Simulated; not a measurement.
# AlH5OSi: a spread of methods and bases, part 2 of 2

Gaussian basis; the settings change from run to run. Earlier steps stand in the parts before.

## (7) BLYP/STO-3G

Set apart from the defaults: coordinates scaled by 0.96, a grid of angular degree 47, D3(BJ) dispersion.

The input, in.yaml:

```yaml
crystal:
  periodic: [false, false, false]
  atoms:
    - {symbol: O, position_ang: [-1.812461, 0.403195, -0.959380]}
    - {symbol: Al, position_ang: [-0.303107, 0.800153, -0.487554]}
    - {symbol: Si, position_ang: [0.868369, -0.836900, 0.723321]}
    - {symbol: H, position_ang: [-2.352093, 0.968335, -1.441352]}
    - {symbol: H, position_ang: [0.247381, 2.175390, -0.856973]}
    - {symbol: H, position_ang: [1.372173, -0.296185, 1.950035]}
    - {symbol: H, position_ang: [2.003277, -1.293701, -0.021850]}
    - {symbol: H, position_ang: [0.064974, -1.975198, 1.040184]}
basis:
  gaussian: {orbitals: STO-3G, final_grid: {core_spheres: 20, valence_spheres: 16, degree: 47}}
hamiltonian: {xc: {name: BLYP}, dispersion: d3bj}
output: {forces: true}
```

Launch:

```sh
dft run in.yaml --threads 2 --pin off --events-out ev --progress --plain --max-ram 4352MiB
```

Standard output, cut to the lines that bear on the results:

```text
Functional definition: BLYP
  name "BLYP"
  cite "Becke, Phys. Rev. A 38, 3098 (1988) doi:10.1103/PhysRevA.38.3098"
  cite "Lee, Yang & Parr, Phys. Rev. B 37, 785 (1988) doi:10.1103/PhysRevB.37.785"
[...]
323 factors; integrals over basis functions are off by at most 4.4e-5 eV
[...]
mean field -16400.98829993 eV, -602.7252030332 hartree, gradient 7.4e-5 eV, S^2 0.000000; 0 other end points of the search recorded, 0 dependent functions left out
[...]
reference -16400.98858106 eV, -602.7252133645 hartree; 20, 20 occupied and 8, 8 virtual orbitals, 323 factors
Total energy: -16401.27890035 eV, -602.7358824016 hartree
Atom 0 at    -1.812461     0.403195    -0.959380 Å, force     1.902735    -5.278560     3.151131 eV/Å
Atom 1 at    -0.303107     0.800153    -0.487554 Å, force     2.172584     0.479047     0.718333 eV/Å
Atom 2 at     0.868369    -0.836900     0.723321 Å, force    -0.877051     1.299556    -0.955385 eV/Å
Atom 3 at    -2.352093     0.968335    -1.441352 Å, force    -3.687316     4.516099    -3.578869 eV/Å
Atom 4 at     0.247381     2.175390    -0.856973 Å, force    -0.047513    -0.142893     0.043115 eV/Å
Atom 5 at     1.372173    -0.296185     1.950035 Å, force     0.266389     0.087216     0.598713 eV/Å
Atom 6 at     2.003277    -1.293701    -0.021850 Å, force     0.530732    -0.327771    -0.216514 eV/Å
Atom 7 at     0.064974    -1.975198     1.040184 Å, force    -0.260560    -0.632695     0.239475 eV/Å
Dipole moment:    -0.229241     0.270135    -0.213158 e Å
```

Run time: 0.95 s. Hardware: 2 threads of Arm Neoverse V1, shared host.

Largest force 6.841 eV/Å, dipole 1.99 D.

## (8) revPBE/aug-pcseg-2

This run has atoms shaken by 0.15 Å, a grid of angular degree 11, D3(BJ) with three-body dispersion.

The input, in.yaml:

```yaml
crystal:
  periodic: [false, false, false]
  atoms:
    - {symbol: O, position_ang: [-1.954040, 0.253675, -1.089688]}
    - {symbol: Al, position_ang: [-0.336483, 0.857449, -0.715676]}
    - {symbol: Si, position_ang: [0.788197, -0.973395, 0.784469]}
    - {symbol: H, position_ang: [-2.532468, 1.168072, -1.318240]}
    - {symbol: H, position_ang: [0.474763, 2.305471, -0.892783]}
    - {symbol: H, position_ang: [1.409732, -0.582354, 1.896007]}
    - {symbol: H, position_ang: [2.255407, -1.629967, -0.043209]}
    - {symbol: H, position_ang: [-0.133304, -2.123130, 1.051821]}
basis:
  gaussian: {orbitals: aug-pcseg-2, final_grid: {core_spheres: 5, valence_spheres: 4, degree: 11}}
hamiltonian: {xc: {name: revPBE}, dispersion: d3bjatm}
output: {forces: true}
```

Launched as before.

Standard output, cut to the lines that bear on the results:

```text
Functional definition: revPBE
  name "revPBE"
  cite "Zhang & Yang, Phys. Rev. Lett. 80, 890 (1998) doi:10.1103/PhysRevLett.80.890"
  cite "Perdew, Burke & Ernzerhof, Phys. Rev. Lett. 77, 3865 (1996) doi:10.1103/PhysRevLett.77.3865"
[...]
1150 factors; their error is unknown
[...]
mean field -16600.61410287 eV, -610.0613159801 hartree, gradient 4.1e-5 eV, S^2 0.000000; 0 other end points of the search recorded, 0 dependent functions left out
[...]
reference -16600.61421342 eV, -610.0613200427 hartree; 20, 20 occupied and 241, 241 virtual orbitals, 1150 factors
Total energy: -16600.92602966 eV, -610.0727790782 hartree
Atom 0 at    -1.954040     0.253675    -1.089688 Å, force    -1.575532     4.376510    -0.876197 eV/Å
Atom 1 at    -0.336483     0.857449    -0.715676 Å, force     0.747363    -0.919802     1.111107 eV/Å
Atom 2 at     0.788197    -0.973395     0.784469 Å, force     0.091358    -1.420094    -5.048817 eV/Å
Atom 3 at    -2.532468     1.168072    -1.318240 Å, force     1.832942    -3.542809     0.626712 eV/Å
Atom 4 at     0.474763     2.305471    -0.892783 Å, force    -0.709264    -0.539720    -0.212452 eV/Å
Atom 5 at     1.409732    -0.582354     1.896007 Å, force     1.552423     1.331906     3.527798 eV/Å
Atom 6 at     2.255407    -1.629967    -0.043209 Å, force    -1.971190     0.737913     0.839324 eV/Å
Atom 7 at    -0.133304    -2.123130     1.051821 Å, force     0.031901    -0.023904     0.032525 eV/Å
Dipole moment:    -0.240612     0.502534    -0.132272 e Å
```

Wall time 2.6 s (2 threads of Arm Neoverse V1, shared host); peak memory 0.3 GiB.

Largest force 5.246 eV/Å, dipole 2.75 D.

## (9) revPBE/6-31++G**

Set apart from the defaults: charge +1, multiplicity 2, atoms shaken by 0.03 Å.

The input, in.yaml:

```yaml
crystal:
  periodic: [false, false, false]
  atoms:
    - {symbol: O, position_ang: [-1.902986, 0.404206, -1.014620]}
    - {symbol: Al, position_ang: [-0.264908, 0.855807, -0.444130]}
    - {symbol: Si, position_ang: [0.886878, -0.868434, 0.752530]}
    - {symbol: H, position_ang: [-2.414997, 1.051625, -1.570856]}
    - {symbol: H, position_ang: [0.324015, 2.249299, -0.875208]}
    - {symbol: H, position_ang: [1.412853, -0.327890, 2.049984]}
    - {symbol: H, position_ang: [2.079546, -1.383636, -0.062654]}
    - {symbol: H, position_ang: [0.095886, -2.058720, 1.052386]}
basis:
  gaussian: {orbitals: "6-31++G**"}
total_charge: 1
magnetization: {spin_polarized: true, initial_magnetization: 1}
hamiltonian: {xc: {name: revPBE}}
output: {forces: true}
```

The command is unchanged.

Standard output, cut to the lines that bear on the results:

```text
Functional definition: revPBE
  name "revPBE"
  cite "Zhang & Yang, Phys. Rev. Lett. 80, 890 (1998) doi:10.1103/PhysRevLett.80.890"
  cite "Perdew, Burke & Ernzerhof, Phys. Rev. Lett. 77, 3865 (1996) doi:10.1103/PhysRevLett.77.3865"
[...]
930 factors; their error is unknown
[...]
mean field -16589.83466333 eV, -609.6651788834 hartree, gradient 3.9e-6 eV, S^2 0.754607; 6 other end points of the search recorded, 0 dependent functions left out
[...]
reference -16589.83477199 eV, -609.6651828766 hartree; 20, 19 occupied and 75, 76 virtual orbitals, 930 factors
Total energy: -16589.83477199 eV, -609.6651828766 hartree
Atom 0 at    -1.902986     0.404206    -1.014620 Å, force     1.540067     1.431661     0.241974 eV/Å
Atom 1 at    -0.264908     0.855807    -0.444130 Å, force    -2.951658    -0.149410    -1.367766 eV/Å
Atom 2 at     0.886878    -0.868434     0.752530 Å, force     2.425397    -1.918684     1.143439 eV/Å
Atom 3 at    -2.414997     1.051625    -1.570856 Å, force     0.094405    -0.842071     0.335617 eV/Å
Atom 4 at     0.324015     2.249299    -0.875208 Å, force     0.492420     0.591057     0.002757 eV/Å
Atom 5 at     1.412853    -0.327890     2.049984 Å, force    -0.198151     0.533185    -0.089448 eV/Å
Atom 6 at     2.079546    -1.383636    -0.062654 Å, force    -0.458969     0.611786    -0.166624 eV/Å
Atom 7 at     0.095886    -2.058720     1.052386 Å, force    -0.943511    -0.257524    -0.099949 eV/Å
Dipole moment:     0.308723     0.480031    -0.037725 e Å
```

Wall time 7.5 s (2 threads of Arm Neoverse V1, shared host).

Largest force 3.297 eV/Å, ⟨S²⟩ 0.755.

## (10) PBE/6-31G

This run has D4 dispersion, the search for lower states set to off.

The input, in.yaml:

```yaml
crystal:
  periodic: [false, false, false]
  atoms:
    - {symbol: O, position_ang: [-1.887980, 0.419995, -0.999354]}
    - {symbol: Al, position_ang: [-0.315737, 0.833493, -0.507868]}
    - {symbol: Si, position_ang: [0.904551, -0.871771, 0.753460]}
    - {symbol: H, position_ang: [-2.450097, 1.008683, -1.501409]}
    - {symbol: H, position_ang: [0.257689, 2.266032, -0.892680]}
    - {symbol: H, position_ang: [1.429347, -0.308526, 2.031286]}
    - {symbol: H, position_ang: [2.086747, -1.347605, -0.022760]}
    - {symbol: H, position_ang: [0.067681, -2.057498, 1.083525]}
basis:
  gaussian: {orbitals: 6-31G}
hamiltonian: {xc: {name: PBE}, dispersion: d4}
scf: {lower_state_search: off}
output: {forces: true}
```

Launched as before.

Standard output, cut to the lines that bear on the results:

```text
Functional definition: PBE
  name "PBE"
  cite "Perdew, Burke & Ernzerhof, Phys. Rev. Lett. 77, 3865 (1996) doi:10.1103/PhysRevLett.77.3865"
  parent pbe
[...]
514 factors; integrals over basis functions are off by at most 2.2e-4 eV
[...]
mean field -16590.88079460 eV, -609.7036234987 hartree, gradient 5.2e-7 eV, S^2 0.000000; 0 other end points of the search recorded, 0 dependent functions left out
[...]
reference -16590.88084184 eV, -609.7036252345 hartree; 20, 20 occupied and 25, 25 virtual orbitals, 514 factors
Total energy: -16591.00538538 eV, -609.7082021254 hartree
Atom 0 at    -1.887980     0.419995    -0.999354 Å, force    -0.764456    -0.643898    -0.044343 eV/Å
Atom 1 at    -0.315737     0.833493    -0.507868 Å, force     1.583036    -0.186571     0.765477 eV/Å
Atom 2 at     0.904551    -0.871771     0.753460 Å, force    -0.257506     0.337372    -0.253652 eV/Å
Atom 3 at    -2.450097     1.008683    -1.501409 Å, force    -0.984623     0.440858    -0.616861 eV/Å
Atom 4 at     0.257689     2.266032    -0.892680 Å, force     0.126520     0.416521    -0.129230 eV/Å
Atom 5 at     1.429347    -0.308526     2.031286 Å, force     0.172180     0.161046     0.403313 eV/Å
Atom 6 at     2.086747    -1.347605    -0.022760 Å, force     0.376814    -0.162289    -0.227423 eV/Å
Atom 7 at     0.067681    -2.057498     1.083525 Å, force    -0.251966    -0.363040     0.102719 eV/Å
Dipole moment:    -0.078970     0.312021    -0.171763 e Å
Checks for a lower state left out: stability, starts, cluster_reference, orbital_swaps, neighbouring_geometries, increment
```

Run time: 0.7 s. Hardware: 2 threads of Arm Neoverse V1, shared host.

Largest force 1.768 eV/Å, dipole 1.75 D.

## (11) All runs side by side

```
              level  charge  multiplicity  geometry  functions  energy (eV)     time
      BHLYP/cc-pVDZ       0             1   relaxed         75   -16603.031   0.95 s
 revPBE/aug-cc-pVTZ       0             3    shaken        261   -16597.394     19 s
       BLYP/cc-pVDZ       1             2    shaken         75   -16591.899    3.6 s
 CAM-B3LYP/def2-SVP       0             1    shaken         75   -16597.176    1.5 s
B3LYP5/ANO-RCC-VTZP       0             3    shaken        168   -16628.686  3.1 min
        BLYP/STO-3G       0             1    scaled         28   -16401.279   0.95 s
 revPBE/aug-pcseg-2       0             1    shaken        261   -16600.926    2.6 s
   revPBE/6-31++G**       1             2    shaken         95   -16589.835    7.5 s
          PBE/6-31G       0             1   relaxed         45   -16591.005    0.7 s
```

## (12) Outcome

What follows sums up all 2 parts.

| quantity | value |
| --- | --- |
| runs | 9 |
| quickest | PBE/6-31G, 0.7 s |
| slowest | B3LYP5/ANO-RCC-VTZP, 3.1 min |
| spread of total energies, same state and geometry | 12.0 eV |
| dipole, same state and geometry | 1.54 to 1.75 D |

What this shows: Run time spans a factor of 266, from PBE/6-31G to B3LYP5/ANO-RCC-VTZP. The jobs differ in tasks and options as well as level. At the PBE0-D4/def2-TZVP geometry and in the same state, runs without warnings or point charges leave forces up to 1.77 eV/Å (PBE/6-31G), against 6.8 eV/Å where the atoms were moved.
